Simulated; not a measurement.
# BH3 (triplet): correlated methods under varied settings at distance B1–H3 = 2.185 Å

Aim: run BH3 (triplet) at one geometry under a spread of methods and options, and see what each costs and gives.

Program: an electronic-structure code, Gaussian basis. Level of theory: the settings change from run to run. These are calculated values, not measurements.

16 further runs of the same task are left out: 15 that didn't finish, 1 set aside as unsound or not needed.

## Step 1: The geometry

The geometry derives from a PBE0/def2-TZVP stationary point (not a proven minimum). One bond is set to the value named and the two fragments are kept rigid.

4 atoms, charge 0, spin multiplicity 3.

Atoms are counted from 1 here; the program's logs count them from 0.

Bond lengths: B1–H2 1.281 Å, B1–H4 1.281 Å. Angles: H2–B1–H4 49.8°.

## Step 2: CCSD on ROHF/aug-cc-pVDZ

Input file in.yaml:

```yaml
crystal:
  periodic: [false, false, false]
  atoms:
    - {symbol: B, position_ang: [-0.159309, 0.000012, 0.031433]}
    - {symbol: H, position_ang: [0.267001, 0.539091, -1.049506]}
    - {symbol: H, position_ang: [1.174798, -0.000092, 1.761862]}
    - {symbol: H, position_ang: [0.266918, -0.539130, -1.049507]}
basis:
  gaussian: {orbitals: aug-cc-pVDZ}
magnetization: {spin_polarized: false, initial_magnetization: 2}
correlation: {method: ccsd, electrons: all, diis_vectors: 4}
scf: {lower_state_search: off}
output: {forces: true}
```

The run is started by

```
$ dft run in.yaml --threads 1 --pin off --events-out ev --progress --plain --max-ram 2393MiB
```

Output, cut to the lines that bear on the results:

```text
Functional definition: HF
  name "HF"
  cite "Fock, Z. Phys. 61, 126 (1930) doi:10.1007/BF01340294"
  parent pbe
[...]
480 factors; integrals over basis functions are off by at most 8.6e-4 eV
[...]
mean field -710.93801689 eV, -26.1264902296 hartree, gradient 1.5e-6 eV, S^2 2.000000; 0 other end points of the search recorded, 0 dependent functions left out
reference -710.93801689 eV, -26.1264902296 hartree; 5, 3 occupied and 45, 47 virtual orbitals, 480 factors
second order -2.68307876 eV of doubles, -0.05624515 eV of singles
cycle   1  -3.26792982 eV  change   -5.3e-1 eV  update   8.4e-2
[...]
cycle  20  -3.64990284 eV  change   -8.3e-7 eV  update   1.2e-6
[...]
Total energy: -714.58791973 eV, -26.2606216851 hartree
Atom 0 at    -0.159309     0.000012     0.031433 Å, force     1.058453    -0.000084     2.707640 eV/Å
Atom 1 at     0.267001     0.539091    -1.049506 Å, force     0.232027     0.255601    -0.262267 eV/Å
Atom 2 at     1.174798    -0.000092     1.761862 Å, force    -1.522467     0.000119    -2.183106 eV/Å
Atom 3 at     0.266918    -0.539130    -1.049507 Å, force     0.231988    -0.255636    -0.262267 eV/Å
Dipole moment:     0.027835    -0.000002    -0.492583 e Å
Checks for a lower state left out: starts, cluster_reference, orbital_swaps, neighbouring_geometries, increment
```

It took 3 s on 1 thread of Arm Neoverse V2, shared host.

From the report: correlation -3.6499 eV; T1 0.034; largest double amplitude 0.07.

## Step 3: NEVPT2(2,7)/6-31G*

Changes to in.yaml since step 2:

```diff
@@ -8,6 +8,4 @@
 basis:
-  gaussian: {orbitals: aug-cc-pVDZ}
+  gaussian: {orbitals: "6-31G*"}
 magnetization: {spin_polarized: false, initial_magnetization: 2}
-correlation: {method: ccsd, electrons: all, diis_vectors: 4}
-scf: {lower_state_search: off}
-output: {forces: true}
+correlation: {method: sc_nevpt2, electrons: outside_noble_gas, active_space: {window: {electrons: 2, orbitals: 7}}}
```

Same command.

Output, cut to the lines that bear on the results:

```text
Functional definition: HF
  name "HF"
  cite "Fock, Z. Phys. 61, 126 (1930) doi:10.1007/BF01340294"
  parent pbe
[...]
235 factors; integrals over basis functions are off by at most 6.3e-4 eV
[...]
mean field -710.45219532 eV, -26.1086366163 hartree, gradient 1.8e-6 eV, S^2 2.000000; 3 other end points of the search recorded, 0 dependent functions left out
reference -710.45219532 eV, -26.1086366163 hartree; 5, 3 occupied and 16, 18 virtual orbitals, 235 factors
state -710.56952130 eV, -26.1129482663 hartree
state -710.56952130 eV, -26.1129482663 hartree; corrected -712.39934185 eV, -26.1801929313 hartree
state -709.95951216 eV, -26.0905308439 hartree
state -709.95951216 eV, -26.0905308439 hartree; corrected -711.59265918 eV, -26.1505478901 hartree
state -710.56952130 eV, -26.1129482663 hartree; corrected -712.39934185 eV, -26.1801929313 hartree
WARN: 1 active orbitals are nearly empty or full. The corrections depend on them more than the energy does, and are more stable in an active space without them
Total energy: -712.39934185 eV, -26.1801929313 hartree
```

Wall time 0.87 s (1 thread of Arm Neoverse V2, shared host).

From the report: 24 determinants; active occupations 1.00, 1.00, 0.00, 0.00, 0.00, 0.00, 0.00. The report marks this result as in doubt.

## Step 4: CASSCF(6,8)/cc-pVDZ

Changes to in.yaml since step 3:

```diff
@@ -8,4 +8,4 @@
 basis:
-  gaussian: {orbitals: "6-31G*"}
+  gaussian: {orbitals: cc-pVDZ}
 magnetization: {spin_polarized: false, initial_magnetization: 2}
-correlation: {method: sc_nevpt2, electrons: outside_noble_gas, active_space: {window: {electrons: 2, orbitals: 7}}}
+correlation: {active_space: {window: {electrons: 6, orbitals: 8}, states: [{multiplicity: 3, weights: [1, 1, 1]}, {multiplicity: 5, weights: [1]}]}}
```

The command is unchanged.

Output:

```text
Functional definition: HF
  name "HF"
  cite "Fock, Z. Phys. 61, 126 (1930) doi:10.1007/BF01340294"
  parent pbe
  exchange = exact_x
  correlation = 0
526 factors; integrals over basis functions are off by at most 9.8e-8 eV
mean field evaluation 1: about -709.8218 eV, gradient 9.7e0 eV
mean field evaluation 2: about -709.8222 eV, gradient 9.7e0 eV
mean field evaluation 4: about -710.5971 eV, gradient 1.8e0 eV
mean field evaluation 8: about -710.6497 eV, gradient 2.7e0 eV
mean field evaluation 16: about -707.5232 eV, gradient 1.4e1 eV
mean field -710.86881064 eV, -26.1239469469 hartree, gradient 1.8e-6 eV, S^2 2.000000; 3 other end points of the search recorded, 0 dependent functions left out
reference -710.86881064 eV, -26.1239469469 hartree; 5, 3 occupied and 24, 26 virtual orbitals, 526 factors
state -713.01935904 eV, -26.2029781428 hartree
state -711.60690684 eV, -26.1510714818 hartree
state -711.28227273 eV, -26.1391413982 hartree
state -710.91969600 eV, -26.1258169494 hartree
Total energy: -711.70705865 eV, -26.1547519931 hartree
```

Wall time 6.5 s (1 thread of Arm Neoverse V2, shared host).

From the report: 3,136 determinants; active occupations (of the averaged states) 1.97, 1.29, 1.23, 1.01, 0.45, 0.03, 0.02, 0.00.

## Step 5: CCSDT/6-31++G**

Input file in.yaml:

```yaml
crystal:
  periodic: [false, false, false]
  atoms:
    - {symbol: B, position_ang: [-0.159309, 0.000012, 0.031433]}
    - {symbol: H, position_ang: [0.267001, 0.539091, -1.049506]}
    - {symbol: H, position_ang: [1.174798, -0.000092, 1.761862]}
    - {symbol: H, position_ang: [0.266918, -0.539130, -1.049507]}
basis:
  gaussian: {orbitals: "6-31++G**"}
magnetization: {spin_polarized: true, initial_magnetization: 2}
hamiltonian: {xc: {name: r2SCAN}}
correlation: {method: ccsdt, electrons: valence, diis_vectors: 12}
accuracy: high
output: {forces: true}
```

The command is unchanged.

Output, cut to the lines that bear on the results:

```text
Functional definition: r2SCAN
  name "r2SCAN"
  cite "Furness, Kaplan, Ning, Perdew & Sun, J. Phys. Chem. Lett. 11, 8208 (2020) doi:10.1021/acs.jpclett.0c02405"
  cite "Furness, Kaplan, Ning, Perdew & Sun, J. Phys. Chem. Lett. 11, 9248 (2020) doi:10.1021/acs.jpclett.0c03077"
  parent r2scan
[...]
738 factors; integrals over basis functions are off by at most 3.0e-9 eV
[...]
mean field -716.58856839 eV, -26.3341441672 hartree, gradient 5.8e-8 eV, S^2 2.067118; 4 other end points of the search recorded, 0 dependent functions left out
1 core orbitals not correlated: weight in the atoms' cores, before any rotation towards them, 1.000 or more for the frozen orbitals, at most 0.000 for the correlated occupied ones
reference -710.89345849 eV, -26.1248527386 hartree; 4, 2 occupied and 32, 34 virtual orbitals, 738 factors
second order -2.42208640 eV of doubles, -0.12461825 eV of singles
cycle   1  -2.91386494 eV  change   -3.7e-1 eV  update   7.4e-2
[...]
cycle  33  -3.44954519 eV  change  -4.7e-10 eV  update  4.3e-10
[...]
Total energy: -714.34300368 eV, -26.2516211861 hartree
Atom 0 at    -0.159309     0.000012     0.031433 Å, force     1.100928    -0.000087     2.081700 eV/Å
Atom 1 at     0.267001     0.539091    -1.049506 Å, force     0.138095    -0.052161    -0.052674 eV/Å
Atom 2 at     1.174798    -0.000092     1.761862 Å, force    -1.377126     0.000108    -1.976352 eV/Å
Atom 3 at     0.266918    -0.539130    -1.049507 Å, force     0.138103     0.052140    -0.052674 eV/Å
Dipole moment:     0.046402    -0.000003    -0.487925 e Å
```

Wall time 45 s (1 thread of Arm Neoverse V2, shared host); peak memory 0.44 GiB.

From the report: ⟨S²⟩ of the determinant 2.067 (pure triplet: 2.00); correlation -3.4495 eV; T1 0.043; largest double amplitude 0.09. The orbitals are Kohn-Sham ones, so correlation energy and T1 don't compare with those on Hartree-Fock orbitals.

## Step 6: The runs in one table

 † marks a result that the program doubts.

```csv
level,correlated,functions,energy (eV),time
CCSD on ROHF/aug-cc-pVDZ,all,50,-714.5879,3 s
"NEVPT2(2,7)/6-31G* †",outside noble gas,21,-712.3993,0.87 s
"CASSCF(6,8)/cc-pVDZ (mean of several states)",,29,-711.7071,6.5 s
CCSDT/6-31++G** (on r2SCAN orbitals),valence,37,-714.3430,45 s
```

## Step 7: Results

| quantity | value |
| --- | --- |
| runs | 4 |
| quickest | NEVPT2(2,7)/6-31G* †, 0.87 s |
| slowest | CCSDT/6-31++G** (on r2SCAN orbitals), 45 s |

**Reading.** Total energies in different bases, with other cores or another treatment of relativity can't be set against each other. CCSDT/6-31++G** (on r2SCAN orbitals) took 52 times as long as NEVPT2(2,7)/6-31G* †; the jobs differ in more than the method.
